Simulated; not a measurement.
According to plane-wave PAW PBEsol, CsI in the CsCl type structure (Pm-3m) relaxes to a = 4.507 Å. Cs has 8 nearest neighbours from 3.90 Å (cubic); I has 8 nearest neighbours from 3.90 Å (cubic). Against the elements it lies at -1.54 eV/atom, with no fitted shifts.

It is gapped at this level: 3.85 eV (indirect). The valence maximum lies at M and the conduction minimum at Γ. The screened hybrid HSE06 puts the gap at 5.04 eV. Gap from PBEsol with spin–orbit coupling: 3.59 eV. The electron mass is 0.27 mₑ (isotropic). The hole mass is 0.37, 2.6, 2.6 mₑ (principal values).

An equation-of-state fit gives a bulk modulus of 12.8 GPa.

Measured, for comparison: gap (eV) 6.20 [temperature not stated; as given in arXiv:cond-mat/9809176] against 3.85 (3.59 with spin–orbit coupling); HSE06 5.04; ΔH_f (eV/atom) -1.80 [room temperature; 298 K; as given in Amanda Wang, Ryan Kingsbury, Matthew McDermott et al., Scientific Reports (2021), doi:10.1038/s41598-021-94550-5] against -1.54. The calculation is for a static lattice.

The PBEsol relaxation kept the symmetry of its start. The references are the lowest solids computed at this level, not always the standard phases. Scalar-relativistic: spin–orbit coupling is off unless named, which matters more the heavier the elements.

Potentials: the later of the program's two PAW sets.
